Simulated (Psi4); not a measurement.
**C2H3N (acetonitrile) at B3LYP/def2-TZVP**

Aim: the vertical ionisation energy of C2H3N (acetonitrile) at B3LYP/def2-TZVP, from 2 runs. 

Program for the calculation: Psi4 1.11.

**What was measured.**

NIST CCCBDB quotes, for the gas: dipole moment 3.92 D.

The results are compared with them further down.

## 1. The system as given

C2H3N has 6 atoms, charge 0, and is taken as a singlet. SMILES: `CC#N`. The coordinates come from a PBE0-D4/def2-TZVP relaxation.

Bond lengths: C1–C2 1.449 Å, C2–N3 1.149 Å, C1–H4 1.091 Å, C1–H5 1.091 Å, C1–H6 1.091 Å. Angles: C1–C2–N3 180.0°, C2–C1–H4 110.1°, C2–C1–H5 110.1°, C2–C1–H6 110.1°, H4–C1–H5 108.8°, H4–C1–H6 108.8°, H5–C1–H6 108.8°.

## 2. Energy and gradient at B3LYP/def2-TZVP

File c2h3n_ase.py:

```python
import numpy as np
from ase.calculators.psi4 import Psi4
from ase import Atoms

mol = Atoms(['C', 'C', 'N', 'H', 'H', 'H'], positions=[
    [-0.280940, 0.335300, -0.214270],
    [0.554920, -0.662210, 0.423280],
    [1.217610, -1.453160, 0.928690],
    [0.116120, 0.582760, -1.199830],
    [-1.297020, -0.044950, -0.329220],
    [-0.310690, 1.242250, 0.391350],
])
calc = Psi4(atoms=mol, method='b3lyp', basis='def2-TZVP', memory='2200MB', num_threads=1, charge=0, multiplicity=1, label='psi4-calc')
calc.psi4.set_options({'puream': True, 'e_convergence': 1e-09, 'd_convergence': 1e-08, 'scf_type': 'pk', 'dft_radial_points': 99, 'dft_spherical_points': 590})
mol.calc = calc

forces = mol.get_forces()
print(f'energy: {mol.get_potential_energy():.6f} eV')
print('forces / eV A^-1')
print(np.round(forces, 5))
```

Command:

```sh
python c2h3n_ase.py
```

psi4-calc.dat:

```text
[...]
  Running in c1 symmetry.
[...]
  Nuclear repulsion =   58.755196754850189
[...]
  Multiplicity = 1
[...]
  Nalpha       = 11
  Nbeta        = 11
[...]
    Number of basis functions: 111
[...]
   @RKS iter   1:  -132.52781256862778   -4.14896e-01   7.05126e-03 ADIIS/DIIS
[...]
   @RKS iter  10:  -132.81013125523006   -1.05445e-11   2.09847e-09 DIIS
[...]
    Orbital Energies [Eh]
    ---------------------
    Doubly Occupied:
       1A    -14.315779     2A    -10.228057     3A    -10.215637
       4A     -0.914670     5A     -0.785849     6A     -0.524188
       7A     -0.473339     8A     -0.473338     9A     -0.369241
      10A     -0.339034    11A     -0.339032
[...]
  @RKS Final Energy:  -132.81013125523006
   => Energetics <=
    Nuclear Repulsion Energy =             58.7551967548501892
    One-Electron Energy =                -294.2135084414063044
    Two-Electron Energy =                 117.8828291690187200
    DFT Exchange-Correlation Energy =     -15.2346487376926749
    Empirical Dispersion Energy =           0.0000000000000000
    VV10 Nonlocal Energy =                  0.0000000000000000
    Total Energy =                       -132.8101312552300612
[...]
 Multipole Moments:
 ------------------------------------------------------------------------------------
     Multipole            Electronic (a.u.)      Nuclear  (a.u.)        Total (a.u.)
 ------------------------------------------------------------------------------------
 L = 1.  Multiply by 2.5417464519 to convert [e a0] to [Debye]
 Dipole X            :          1.7842793           -2.6916652           -0.9073858
 Dipole Y            :         -2.1293220            3.2122445            1.0829225
 Dipole Z            :          1.3609679           -2.0530444           -0.6920765
 Magnitude           :                                                    1.5732260
[...]
  -Total Gradient:
     Atom            X                  Y                   Z
    ------   -----------------  -----------------  -----------------
       1        0.001814748932    -0.002161505616     0.001386364465
       2       -0.001502242474     0.001792861308    -0.001145543987
       3       -0.000745137412     0.000886591878    -0.000569842806
       4        0.000415982385    -0.000178286422    -0.000251455149
       5       -0.000207374873    -0.000455955444     0.000133048237
       6        0.000224192687     0.000116221061     0.000447454508
[...]
```

On the terminal:

```text
energy: -3613.947750 eV
forces / eV A^-1
[[-0.09332  0.11115 -0.07129]
 [ 0.07725 -0.09219  0.05891]
 [ 0.03832 -0.04559  0.0293 ]
 [-0.02139  0.00917  0.01293]
 [ 0.01066  0.02345 -0.00684]
 [-0.01153 -0.00598 -0.02301]]
```

Run time: 18 s. Hardware: 1 thread of Intel Xeon 6975P-C (Granite Rapids), shared host; peak memory 0.84 GiB.

## 3. The doublet cation

File run_ase.py:

```python
import numpy as np
from ase.calculators.psi4 import Psi4
from ase import Atoms

a = Atoms(['C', 'C', 'N', 'H', 'H', 'H'], positions=[
    [-0.280940, 0.335300, -0.214270],
    [0.554920, -0.662210, 0.423280],
    [1.217610, -1.453160, 0.928690],
    [0.116120, 0.582760, -1.199830],
    [-1.297020, -0.044950, -0.329220],
    [-0.310690, 1.242250, 0.391350],
])
calc = Psi4(atoms=a, method='b3lyp', basis='def2-TZVP', memory='2200MB', num_threads=1, charge=1, multiplicity=2, label='psi4-calc', reference='uks')
calc.psi4.set_options({'puream': True, 'e_convergence': 1e-09, 'd_convergence': 1e-08, 'scf_type': 'pk', 'dft_radial_points': 99, 'dft_spherical_points': 590, 'maxiter': 100})
a.calc = calc

forces = a.get_forces()
print(f'energy: {a.get_potential_energy():.6f} eV')
print('forces / eV A^-1')
print(np.round(forces, 5))
```

Command:

```sh
python run_ase.py
```

psi4-calc.dat:

```text
[...]
  Running in c1 symmetry.
[...]
  Nuclear repulsion =   58.755196754850189
[...]
  Multiplicity = 2
[...]
  Nalpha       = 11
  Nbeta        = 10
[...]
    Number of basis functions: 111
[...]
   @UKS iter   1:  -132.22585656305171   -1.12940e-01   5.04196e-03 ADIIS/DIIS
[...]
   @UKS iter  32:  -132.36012914422867   -3.86535e-12   2.33804e-09 DIIS
[...]
   @S^2 Observed:                7.530539214E-01
[...]
    Orbital Energies [Eh]
    ---------------------
    Alpha Occupied:
       1A    -14.691985     2A    -10.586009     3A    -10.495273
       4A     -1.297265     5A     -1.067683     6A     -0.807562
       7A     -0.766868     8A     -0.743747     9A     -0.700091
      10A     -0.689459    11A     -0.659770
    Alpha Virtual:
      12A     -0.304098    13A     -0.278169    14A     -0.191019
      15A     -0.110036    16A     -0.109122    17A     -0.102802
      18A     -0.091967    19A     -0.026681    20A     -0.022150
      21A      0.028420    22A      0.033869    23A      0.039571
      24A      0.112985    25A      0.182408    26A      0.203857
[...]
  @UKS Final Energy:  -132.36012914422867
   => Energetics <=
    Nuclear Repulsion Energy =             58.7551967548501892
    One-Electron Energy =                -287.2940747221987294
    Two-Electron Energy =                 111.1386232636329794
    DFT Exchange-Correlation Energy =     -14.9598744405131274
    Empirical Dispersion Energy =           0.0000000000000000
    VV10 Nonlocal Energy =                  0.0000000000000000
    Total Energy =                       -132.3601291442286652
[...]
 Multipole Moments:
 ------------------------------------------------------------------------------------
     Multipole            Electronic (a.u.)      Nuclear  (a.u.)        Total (a.u.)
 ------------------------------------------------------------------------------------
 L = 1.  Multiply by 2.5417464519 to convert [e a0] to [Debye]
 Dipole X            :          1.8689745           -2.6916652           -0.8226907
 Dipole Y            :         -2.2761414            3.2122445            0.9361030
 Dipole Z            :          1.3925177           -2.0530444           -0.6605266
 Magnitude           :                                                    1.4104624
[...]
  -Total Gradient:
     Atom            X                  Y                   Z
    ------   -----------------  -----------------  -----------------
       1       -0.024836046937     0.006718041788    -0.035506218963
       2        0.085160862504    -0.099462342953     0.066524056196
       3       -0.067593123718     0.080842392840    -0.051429759106
       4       -0.001031790113     0.003916764427     0.014846134260
       5        0.009661838079     0.008671386998     0.008257140138
       6       -0.001361630802    -0.000686259654    -0.002691370126
[...]
```

On the terminal:

```text
energy: -3601.702568 eV
forces / eV A^-1
[[ 1.27712 -0.34546  1.8258 ]
 [-4.37915  5.11456 -3.4208 ]
 [ 3.47578 -4.15708  2.64462]
 [ 0.05306 -0.20141 -0.76342]
 [-0.49683 -0.4459  -0.4246 ]
 [ 0.07002  0.03529  0.1384 ]]
```

Wall time 52 s (1 thread of Intel Xeon 6975P-C (Granite Rapids), shared host); peak memory 0.84 GiB.

## 4. Summary of results

Level: B3LYP/def2-TZVP.

```
                                          quantity          value
                       singlet C2H3N: total energy  -132.81013 Eh
                      singlet C2H3N: dipole moment         4.00 D
                        singlet C2H3N: HOMO energy       -9.23 eV
                        singlet C2H3N: LUMO energy        0.47 eV
                      singlet C2H3N: HOMO–LUMO gap        9.70 eV
           singlet C2H3N: largest force on an atom     0.162 eV/Å
                      doublet cation: total energy  -132.36013 Eh
doublet cation: HOMO energy (highest over α and β)      -17.67 eV
 doublet cation: LUMO energy (lowest over α and β)      -15.26 eV
                              doublet cation: ⟨S²⟩          0.753
          doublet cation: largest force on an atom     7.552 eV/Å
vertical ionisation energy (to the doublet cation)      12.245 eV
```

The vertical ionisation energy comes to 12.25 eV (1181 kJ/mol). −ε(HOMO) before ionisation, 9.23 eV, is 3.02 eV below this ionisation energy. At B3LYP/def2-TZVP: The measured dipole moment is 3.92 D (NIST CCCBDB); the computed value is 0.08 D (2.0 %) too high.
